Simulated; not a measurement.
# BSiH (singlet): one geometry, many settings at distance Si1–B2 = 3.682 Å, part 2 of 2

Gaussian basis; the settings change from run to run. Earlier steps stand in the parts before.

## (7) CCSDT(Q)/B on UHF/6-31G

Input file in.yaml:

```yaml
crystal:
  periodic: [false, false, false]
  atoms:
    - {symbol: Si, position_ang: [0.000000, 0.000000, 0.722045]}
    - {symbol: B, position_ang: [0.000000, 0.000000, -2.959955]}
    - {symbol: H, position_ang: [0.000000, 0.000000, 2.237910]}
basis:
  gaussian: {orbitals: 6-31G}
magnetization: {spin_polarized: true, initial_magnetization: 0}
correlation: {method: ccsdt_q_b, electrons: outside_noble_gas}
output: {forces: true}
```

On the command line:

```console
dft run in.yaml --threads 1 --pin off --events-out ev --progress --plain --max-ram 2393MiB
```

Log:

```text
Functional definition: HF
  name "HF"
  cite "Fock, Z. Phys. 61, 126 (1930) doi:10.1007/BF01340294"
  parent pbe
  exchange = exact_x
  correlation = 0
492 factors; integrals over basis functions are off by at most 1.5e-7 eV
mean field evaluation 1: about -8536.7897 eV, gradient 8.6e0 eV
mean field evaluation 2: about -8536.7905 eV, gradient 8.6e0 eV
mean field evaluation 4: about -8539.0411 eV, gradient 2.0e0 eV
mean field evaluation 8: about -8539.1269 eV, gradient 2.5e-1 eV
mean field evaluation 16: about -8539.2274 eV, gradient 6.6e-1 eV
mean field evaluation 32: about -8541.9886 eV, gradient 1.1e-4 eV
mean field evaluation 64: about -8541.8739 eV, gradient 1.9e0 eV
mean field evaluation 96: about -8539.7015 eV, gradient 1.2e-3 eV
mean field evaluation 128: about -8540.1023 eV, gradient 6.5e0 eV
mean field evaluation 160: about -8538.1298 eV, gradient 2.0e-3 eV
mean field evaluation 192: about -8541.9682 eV, gradient 9.1e-7 eV
mean field evaluation 224: about -8540.9743 eV, gradient 6.2e0 eV
mean field evaluation 256: about -8541.9881 eV, gradient 2.4e-2 eV
mean field evaluation 288: about -8541.1785 eV, gradient 3.5e0 eV
mean field evaluation 320: about -8541.9658 eV, gradient 6.5e-3 eV
mean field evaluation 352: about -8539.6604 eV, gradient 6.0e-1 eV
mean field evaluation 384: about -8541.9865 eV, gradient 3.5e-2 eV
mean field evaluation 416: about -8541.9885 eV, gradient 1.7e-2 eV
mean field evaluation 448: about -8541.9682 eV, gradient 1.6e-4 eV
mean field evaluation 480: about -8541.8236 eV, gradient 9.9e-3 eV
mean field evaluation 512: about -8541.8251 eV, gradient 4.0e-2 eV
mean field evaluation 544: about -8539.4722 eV, gradient 3.0e0 eV
mean field evaluation 576: about -8539.6771 eV, gradient 6.6e-4 eV
mean field evaluation 608: about -8539.6665 eV, gradient 4.8e-2 eV
mean field evaluation 640: about -8539.7343 eV, gradient 1.7e-1 eV
mean field evaluation 672: about -8538.5364 eV, gradient 1.2e0 eV
mean field evaluation 704: about -8541.9885 eV, gradient 2.1e-2 eV
mean field evaluation 736: about -8541.9682 eV, gradient 5.3e-4 eV
mean field evaluation 768: about -8541.8236 eV, gradient 1.3e-3 eV
mean field evaluation 800: about -8539.6831 eV, gradient 1.6e-1 eV
mean field evaluation 832: about -8539.7348 eV, gradient 1.5e-2 eV
mean field evaluation 864: about -8539.9477 eV, gradient 6.6e-2 eV
mean field evaluation 896: about -8538.7827 eV, gradient 5.3e-2 eV
mean field evaluation 928: about -8538.5810 eV, gradient 2.9e-2 eV
mean field evaluation 960: about -8538.6442 eV, gradient 4.0e-3 eV
mean field evaluation 992: about -8537.9413 eV, gradient 9.0e-1 eV
mean field evaluation 1024: about -8536.5170 eV, gradient 2.3e0 eV
mean field evaluation 1056: about -8539.8402 eV, gradient 1.6e0 eV
mean field evaluation 1088: about -8541.8236 eV, gradient 1.5e-3 eV
mean field evaluation 1120: about -8539.2337 eV, gradient 2.0e-1 eV
mean field evaluation 1152: about -8538.9998 eV, gradient 2.5e0 eV
mean field evaluation 1184: about -8538.1288 eV, gradient 2.5e-1 eV
mean field evaluation 1216: about -8539.6660 eV, gradient 3.7e-3 eV
mean field evaluation 1248: about -8538.5811 eV, gradient 1.8e-4 eV
mean field evaluation 1280: about -8541.9844 eV, gradient 5.8e-1 eV
mean field evaluation 1312: about -8541.9682 eV, gradient 1.3e-2 eV
mean field evaluation 1344: about -8541.9886 eV, gradient 1.2e-3 eV
mean field evaluation 1376: about -8541.8233 eV, gradient 1.3e-1 eV
mean field evaluation 1408: about -8541.8235 eV, gradient 6.5e-2 eV
mean field evaluation 1440: about -8539.6660 eV, gradient 3.2e-4 eV
mean field evaluation 1472: about -8539.6770 eV, gradient 7.2e-2 eV
mean field evaluation 1504: about -8539.6660 eV, gradient 2.2e-4 eV
mean field evaluation 1536: about -8538.9350 eV, gradient 6.5e-1 eV
mean field evaluation 1568: about -8539.0776 eV, gradient 7.7e-2 eV
mean field evaluation 1600: about -8537.9700 eV, gradient 1.3e0 eV
mean field evaluation 1632: about -8538.7832 eV, gradient 3.9e-4 eV
mean field evaluation 1664: about -8541.9886 eV, gradient 4.0e-3 eV
mean field evaluation 1696: about -8541.9681 eV, gradient 7.2e-2 eV
mean field evaluation 1728: about -8539.1279 eV, gradient 1.1e-2 eV
mean field evaluation 1760: about -8539.3628 eV, gradient 4.6e0 eV
mean field evaluation 1792: about -8539.2765 eV, gradient 4.1e0 eV
mean field evaluation 1824: about -8538.5806 eV, gradient 1.1e-1 eV
mean field evaluation 1856: about -8536.6599 eV, gradient 1.5e0 eV
mean field evaluation 1888: about -8541.5779 eV, gradient 4.2e0 eV
mean field evaluation 1920: about -8541.9682 eV, gradient 5.2e-3 eV
mean field evaluation 1952: about -8541.9901 eV, gradient 2.1e-1 eV
mean field evaluation 1984: about -8541.9585 eV, gradient 9.9e-1 eV
mean field evaluation 2016: about -8541.8236 eV, gradient 3.1e-2 eV
mean field evaluation 2048: about -8539.5289 eV, gradient 1.6e-3 eV
mean field evaluation 2080: about -8539.6660 eV, gradient 3.4e-3 eV
mean field evaluation 2112: about -8539.6838 eV, gradient 4.1e-4 eV
mean field evaluation 2144: about -8539.9480 eV, gradient 2.0e-2 eV
mean field evaluation 2176: about -8538.5811 eV, gradient 3.2e-3 eV
mean field evaluation 2208: about -8541.9674 eV, gradient 2.0e-1 eV
mean field evaluation 2240: about -8541.9886 eV, gradient 2.9e-4 eV
mean field evaluation 2272: about -8541.9885 eV, gradient 2.0e-2 eV
mean field evaluation 2304: about -8541.4282 eV, gradient 3.8e0 eV
mean field evaluation 2336: about -8541.9883 eV, gradient 3.3e-2 eV
mean field evaluation 2368: about -8541.9682 eV, gradient 1.0e-2 eV
mean field evaluation 2400: about -8541.8236 eV, gradient 3.2e-2 eV
mean field evaluation 2432: about -8539.6660 eV, gradient 3.5e-3 eV
mean field evaluation 2464: about -8538.5811 eV, gradient 3.0e-2 eV
mean field evaluation 2496: about -8538.6442 eV, gradient 7.0e-4 eV
mean field evaluation 2528: about -8541.9670 eV, gradient 1.6e-1 eV
mean field evaluation 2560: about -8539.4124 eV, gradient 2.2e-2 eV
mean field evaluation 2592: about -8541.9659 eV, gradient 3.6e-2 eV
mean field evaluation 2624: about -8538.5780 eV, gradient 3.7e-2 eV
mean field -8541.98855806 eV, -313.9122895409 hartree, gradient 1.6e-8 eV, S^2 1.004673; 40 other end points of the search recorded, 0 dependent functions left out
determinant -8541.98855806 eV, -313.9122895409 hartree, with singles and doubles -8544.36515546 eV, -313.9996278844 hartree
determinant -8541.96819305 eV, -313.9115411407 hartree, with singles and doubles -8544.34445661 eV, -313.9988672157 hartree
determinant -8541.82361071 eV, -313.9062278377 hartree, with singles and doubles -8544.21543115 eV, -313.9941256176 hartree
determinant -8539.94799794 eV, -313.8373003398 hartree, with singles and doubles -8542.95174798 eV, -313.9476861176 hartree
determinant -8539.73486792 eV, -313.8294679559 hartree, with singles and doubles -8542.42265218 eV, -313.9282422056 hartree
determinant -8539.70150478 eV, -313.8282418830 hartree, with singles and doubles -8543.54254563 eV, -313.9693975307 hartree
determinant -8539.68382199 eV, -313.8275920527 hartree, with singles and doubles -8542.70950767 eV, -313.9387839503 hartree
determinant -8539.67713346 eV, -313.8273462538 hartree, with singles and doubles -8542.45780990 eV, -313.9295342279 hartree
determinant -8539.66596154 eV, -313.8269356932 hartree, with singles and doubles -8542.66752739 eV, -313.9372412035 hartree
determinant -8539.52886871 eV, -313.8218976246 hartree, with singles and doubles -8542.97796867 eV, -313.9486497101 hartree
determinant -8539.23439678 eV, -313.8110759807 hartree, with singles and doubles -8543.08401510 eV, -313.9525468447 hartree
determinant -8539.07833192 eV, -313.8053407030 hartree, with singles and doubles -8542.52604813 eV, -313.9320419365 hartree
determinant -8539.05795038 eV, -313.8045916950 hartree, with singles and doubles -8540.09436233 eV, -313.8426791319 hartree
determinant -8538.90223545 eV, -313.7988692771 hartree, with singles and doubles -8541.25847864 eV, -313.8854596172 hartree
determinant -8538.78316134 eV, -313.7944933843 hartree, with singles and doubles -8542.59919322 eV, -313.9347299691 hartree
determinant -8538.64416663 eV, -313.7893854227 hartree, with singles and doubles -8540.98632622 eV, -313.8754582002 hartree
determinant -8538.63431801 eV, -313.7890234926 hartree, with singles and doubles -8543.15510120 eV, -313.9551592107 hartree
determinant -8538.58114865 eV, -313.7870695547 hartree, with singles and doubles -8540.89626994 eV, -313.8721486930 hartree
determinant -8541.98855806 eV, -313.9122895409 hartree, with singles and doubles -8544.36475738 eV, -313.9996132551 hartree
determinant -8541.96819305 eV, -313.9115411407 hartree, with singles and doubles -8544.34474987 eV, -313.9988779930 hartree
determinant -8541.82361071 eV, -313.9062278377 hartree, with singles and doubles -8544.21599937 eV, -313.9941464994 hartree
determinant -8539.12787004 eV, -313.8071611951 hartree, with singles and doubles -8543.58971216 eV, -313.9711308689 hartree
6 core orbitals not correlated: weight in the atoms' cores, before any rotation towards them, 1.000 or more for the frozen orbitals, at most 0.000 for the correlated occupied ones
[... 1 line left out ...]
second order -1.45477915 eV of doubles, -0.00000000 eV of singles
[... 257 lines left out ...]
perturbative correction -0.01571322 eV, -0.0005774502 hartree
[... 1 line left out ...]
Total energy: -8544.43160806 eV, -314.0020699723 hartree
Atom 0 at     0.000000     0.000000     0.722045 Å, force    -0.000000     0.000000    -1.203505 eV/Å
Atom 1 at     0.000000     0.000000    -2.959955 Å, force    -0.000000    -0.000000     0.224799 eV/Å
Atom 2 at     0.000000     0.000000     2.237910 Å, force    -0.000000     0.000000     0.978706 eV/Å
Dipole moment:     0.000000    -0.000000     0.092028 e Å
```

It took 51 s on 1 thread of Arm Neoverse V1, shared host.

From the report: ⟨S²⟩ of the determinant 1.005 (pure singlet: 0.00); correlation -2.4430 eV; T1 0.029; largest double amplitude 0.45. The determinant is far from a pure spin state, so its energy mixes those of several spin states (harmless only where they are near-degenerate, as at dissociation).

## (8) The runs in one table

Where basis and cores are those of an earlier FCI/6-31G run (-8544.4069 eV), and the state is the same kind, the miss against it is given.

```
                                       level         correlated  functions  energy (eV)  from FCI (meV)    time
                           CASSCF(2,3)/6-31G                            24   -8541.9587          2448.2   1.4 s
                      CASSCF(6,7)/def2-mTZVP                            44   -8544.4483                  0.51 s
                           CASSCF(2,3)/6-31G                            24   -8541.9587          2448.2   1.6 s
MRCISD+Q(4,4)/6-31G (mean of several states)            valence         24   -8543.3769                   1.6 s
                            CASCI(4,6)/6-31G                            24   -8541.7846          2622.3   0.3 s
                     CCSDT(Q)/B on UHF/6-31G  outside noble gas         24   -8544.4316           -24.7    51 s
```

## (9) Outcome

What follows sums up all 2 parts.

```
quantity                          value
    runs                              6
quickest        CASCI(4,6)/6-31G, 0.3 s
 slowest  CCSDT(Q)/B on UHF/6-31G, 51 s
```

In words: Total energies in different bases, with other cores or another treatment of relativity can't be set against each other. CCSDT(Q)/B on UHF/6-31G took 168 times as long as CASCI(4,6)/6-31G; the jobs differ in more than the method. Hartree-Fock, CASSCF and CASCI lack dynamic correlation by design.
